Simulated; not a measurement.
Ba:
```xyz
1
Lattice="-2.3756 2.3756 2.3756 2.3756 -2.3756 2.3756 2.3756 2.3756 -2.3756" Properties=species:S:1:pos:R:3 pbc="T T T"
Ba     0.0000     0.0000     0.0000
```

Relaxed with LDA. Special points in fractions of this cell's reciprocal vectors: Γ (0.000, 0.000, 0.000); H (0.500, -0.500, 0.500); N (0.000, 0.000, 0.500); P (0.250, 0.250, 0.250).

List the band energies nearest the Fermi level at these points for the unnamed program at the LDA level (PAW).

In eV from the Fermi level; about four levels below and three above (degenerate sets whole), none deeper than 8.9 eV; points with the same levels are listed once.

```
k        below           above
-  -----------  --------------
Γ        -2.81  1.95 1.95 1.95
H  -0.77 -0.77  4.62 4.62 4.62
N        -1.02  0.62 1.85 3.66
P            –  0.70 0.70 0.70
```

Space group Im-3m (bcc (W type)). Symmetry was held in the LDA relaxation. The volume lies 14 % below the measured one (static lattice; 0 K; as given in Gábor I. Csonka, John P. Perdew, Adrienn Ruzsinszky et al., Physical Review B (2009), arXiv:0903.4037). Spin–orbit coupling is left out wherever it is not named.

Potentials: the later of the program's two PAW sets.
